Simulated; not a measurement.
With plane-wave PAW PBE+D3(BJ), Ir in the fcc (Cu type) structure (Fm-3m) relaxes to a = 3.840 Å. Ir has 12 nearest neighbours from 2.72 Å (cuboctahedral).

Electronic character: metallic (no gap).

Measured, for comparison: a (Å) 3.831 [static lattice; 0 K; as given in Daniel Mejia-Rodriguez, S. B. Trickey, Physical review. B. (2018), arXiv:1807.09216] against 3.840. The calculation is for a static lattice.

The cell was relaxed with PBE+D3(BJ) under the symmetry of its start. No spin polarisation was allowed. The pairwise dispersion correction was not fitted to metals. Spin–orbit coupling is left out wherever it is not named.

Potentials: the earlier of the program's two PAW sets.
